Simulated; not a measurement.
# SiO₂+ (quartet): inputs that go wrong

2 inputs are run for SiO₂+ (quartet) as typed; the log has to tell whether the result can be used and what must change.

Method: the settings change from run to run; program: unnamed code, Gaussian basis.

22 further runs of the same task are left out: 12 that didn't finish, 10 set aside as unsound or not needed. Runs told in other sessions of the task aren't counted.

### Step 1. What is computed

The geometry is a PBE0/def2-TZVP stationary point (not a proven minimum) of the parent state, kept for this charge and spin.

3 atoms, charge 1, spin multiplicity 4.

Atoms are counted from 1 here; the program's logs count them from 0.

Bond lengths: Si1–O2 1.578 Å, Si1–O3 1.578 Å. Angles: O2–Si1–O3 111.8°.

### Step 2. Input 1

The input, in.yaml:

```yaml
crystal:
  periodic: [false, false, false]
  atoms:
    - {symbol: Si, position_ang: [0.000000, -0.471221, 0.000000]}
    - {symbol: O, position_ang: [0.000000, 0.413593, -1.306543]}
    - {symbol: O, position_ang: [0.000000, 0.413593, 1.306543]}
basis:
  gaussian: {orbitals: 6-31G}
total_charge: 1
magnetization: {spin_polarized: false, initial_magnetization: 3}
correlation: {active_space: {ras: {orbitals: [6, 3, 15], electrons: 12, max_holes: 2, max_particles: 2}, fixed_orbitals: true}}
output: {forces: true}
```

Run with:

```bash
$ dft run in.yaml --threads 1 --pin off --events-out ev --progress --plain --max-ram 2393MiB
```

Output:

```text
Functional definition: HF
  name "HF"
  cite "Fock, Z. Phys. 61, 126 (1930) doi:10.1007/BF01340294"
  parent pbe
  exchange = exact_x
  correlation = 0
292 factors; integrals over basis functions are off by at most 1.2e-4 eV
mean field evaluation 1: about -11912.8564 eV, gradient 3.8e1 eV
mean field evaluation 2: about -11912.9675 eV, gradient 3.8e1 eV
mean field evaluation 4: about -11916.9821 eV, gradient 1.9e0 eV
mean field evaluation 8: about -11917.0800 eV, gradient 4.3e-1 eV
mean field evaluation 16: about -11917.3212 eV, gradient 2.2e1 eV
mean field evaluation 32: about -11920.7366 eV, gradient 1.7e-4 eV
mean field evaluation 64: about -11920.7315 eV, gradient 2.5e-6 eV
mean field evaluation 96: about -11919.0228 eV, gradient 9.0e0 eV
mean field evaluation 128: about -11920.1635 eV, gradient 2.8e-1 eV
mean field evaluation 160: about -11920.6232 eV, gradient 6.3e-3 eV
mean field evaluation 192: about -11920.6897 eV, gradient 4.5e-1 eV
mean field evaluation 224: about -11920.7339 eV, gradient 1.4e-1 eV
mean field evaluation 256: about -11920.1343 eV, gradient 3.5e-1 eV
mean field evaluation 288: about -11916.9817 eV, gradient 9.8e-1 eV
mean field evaluation 320: about -11917.0834 eV, gradient 3.1e0 eV
mean field evaluation 352: about -11920.7366 eV, gradient 4.1e-6 eV
mean field -11920.73660294 eV, -438.0789899926 hartree, gradient 4.1e-6 eV, S^2 3.750000; 18 other end points of the search recorded, 0 dependent functions left out
reference -11920.73660294 eV, -438.0789899926 hartree; 16, 13 occupied and 15, 18 virtual orbitals, 292 factors
Error: 12 electrons in 24 orbitals form no window around the highest filled level of the reference
```

It took 1.6 s on 1 thread of Arm Neoverse V2, shared host.

Diagnosis: The run stopped with an error. The electron count of the restricted space is wrong. Cure: count the correlated electrons again.

### Step 3. Input 2

The input, in.yaml:

```yaml
crystal:
  periodic: [false, false, false]
  atoms:
    - {symbol: Si, position_ang: [0.000000, -0.471221, 0.000000]}
    - {symbol: O, position_ang: [0.000000, 0.413593, -1.306543]}
    - {symbol: O, position_ang: [0.000000, 0.413593, 1.306543]}
basis:
  gaussian: {orbitals: 6-31G}
total_charge: 1
magnetization: {spin_polarized: false, initial_magnetization: 3}
correlation: {method: ccsd_t, frozen_orbitals: {Si: 20}}
```

The command is unchanged.

Output:

```text
Functional definition: HF
  name "HF"
  cite "Fock, Z. Phys. 61, 126 (1930) doi:10.1007/BF01340294"
  parent pbe
  exchange = exact_x
  correlation = 0
Error: "frozen_orbitals" has no count for O
```

It took 0.03 s on 1 thread of Arm Neoverse V2, shared host.

Diagnosis: The run was refused. The frozen-orbital counts are incomplete or too large. Cure: leave frozen_orbitals out, or give each element a count that its core has.

### Step 4. How the runs ended

```csv
input,level,ended,cause,time
1,CISD/6-31G,stopped by an error,the electron count of the restricted space is wrong,1.6 s
2,CCSD(T) on ROHF/6-31G,refused,the frozen-orbital counts are incomplete or too large,0.03 s
```

1 stopped by an error, 1 refused.
